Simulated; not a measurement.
# Heat spreaders: bulk value against film value

Candidates compared on computed values. A high bulk conductivity rests on phonons with long mean free paths, and thin layers cut exactly those.

The reference row is GaAs. Boundaries 100 nm apart add a scattering rate |v|/L to each mode. Flux 2 GW/m² across the layer. CdCl2 and WTe2 are layered crystals, and their κ here is a mean over directions: heat flowing across their stacked sheets meets a much lower κ, so a film with the sheets lying flat would show a larger temperature drop than listed.

Methods, by column: bulk κ: LDA, phonon Boltzmann equation with three-phonon and isotope scattering, 300 K, full solution, mean over directions; bulk κ by relaxation time, film κ, the median mean free path: LDA, phonon Boltzmann equation with three-phonon and isotope scattering, 300 K, relaxation-time approximation.

Model: share kept = film value/bulk value, both by relaxation time; drop = flux × thickness/κ; relative value = κ_film/κ_film,ref.

```tsv
crystal	bulk κ (W/(m·K))	bulk κ, relaxation time (W/(m·K))	κ at 100 nm (W/(m·K))	median mean free path (nm)	measured κ near 300 K (W/(m·K))	share kept (%)	temperature drop (K)	film κ (relative)
AlP (zinc blende)	88	85	31	210	90	36	6.5	1.94
PbTe (rock salt)	3.8	3.0	2.7	9.4	–	90	74	0.169
GaAs (zinc blende), reference	44	42	16	200	–	38	13	1.00
CdS (wurtzite)	21	19	8.3	150	16	44	24	0.52
CdCl2 (R-3m)	2.9	2.5	1.9	17	–	76	110	0.119
KCl (rock salt)	12	8.5	7.3	14	7.10	86	27	0.46
CdTe (zinc blende)	10	9.9	3.6	250	7.50	36	56	0.23
NaCl (rock salt)	11	9.0	7.3	13	7.10	81	27	0.46
CuI (zinc blende)	15	14	5.8	200	–	41	34	0.36
WTe2 (P6₃/mmc, hP6)	28	26	9.8	240	–	38	20	0.61
```

Runs started from generated or typed cells of the structure named: AlP; PbTe; GaAs; CdS; CdTe; CuI. No claim is made that these are known or stable phases: WTe2 (P6₃/mmc, hP6). Spin–orbit coupling is left out unless named. LDA has no dispersion term, so the spacing of layers, chains or molecules in CdCl2, WTe2 (P6₃/mmc, hP6) can be off by several percent.

The steps for CdCl2:

- share kept: 100 × 1.9/2.5 = 76 %
- temperature drop: 2 GW/m² × 100 nm/1.9 = 110 K
- relative film κ: 1.9/16 = 0.119

By relative film κ (highest first): AlP (1.94 ± 0.35), GaAs (1.00 ± 0.18), WTe2 (P6₃/mmc, hP6) (0.61 ± 0.11) ≈ CdS (0.52 ± 0.094) ≈ KCl (0.46 ± 0.082) ≈ NaCl (0.46 ± 0.082) ≈ CuI (0.36 ± 0.065), CdTe (0.23 ± 0.041), PbTe (0.169 ± 0.030), CdCl2 (0.119 ± 0.021). The ± follows from allowances picked for this note (film κ 15 %, 10 % for the model), carried to first order and added in quadrature, each row's own inputs moving alone; ≈ joins neighbours closer than their two ± added in quadrature. At the edge of that rule, so that a last digit could turn the call: NaCl and CuI. 1 of the 9 others clearly beat the reference on this figure.

Share kept falls with the median mean free path in these rows (rank correlation −0.95 over 10 rows). The usual reason: the longer the paths that carry the heat, the more a boundary removes. The usual expectation is that bulk κ rises with the median mean free path (κ is heat capacity times speed times path, and the path varies most). These rows show that weakly (rank correlation 0.50 over 10 rows); without CdTe it is 0.81.

Bulk κ, computed minus measured: AlP −2 %, CdS +31 %, KCl +69 %, CdTe +33 %, NaCl +55 %. The miss is largest for KCl; the cause may lie in the method, in the phase or state computed, or in the measured entry.

Four-phonon, defect and interface scattering are left out, which tends to make κ too high. For CuI, a strongly anharmonic crystal, the computed κ lies far above what is measured, so its place in the ranking is too favourable. Also, supercells and meshes follow a common rule, not a convergence test for each crystal. Rows were sampled with a lean to familiar crystals, related or not, whatever their agreement with measurement; tables with many equal figures were not kept. As a rule kept out of such tables: 4f compounds, open-shell compounds run without a Hubbard term, cells found unstable in the tests at hand, cells close to a higher symmetry, and runs set to a pressure or over 12 % in volume from the crystal's fullest run. A dash marks a value that is not given here.

A measured value of the kinds listed is shown where the reference table holds a checked lead value of that kind for the structure, not marked there as doubtful, approximate or recalled, whatever its agreement with ours; values from the Materials Project, the COD, web pages and sources after 2024 are not used, and direct gaps only where our runs find the gap direct. Sources of the measured entries: AlP κ (lattice; room temperature; 300 K), CdS κ (lattice; room temperature; 300 K), KCl κ (lattice; room temperature; 300 K), CdTe κ (lattice; room temperature; 300 K), NaCl κ (lattice; room temperature; 300 K), as given in Toher et al. 2017, arXiv:1611.05714. Differences from them hold thermal and zero-point effects unless the basis says static lattice.
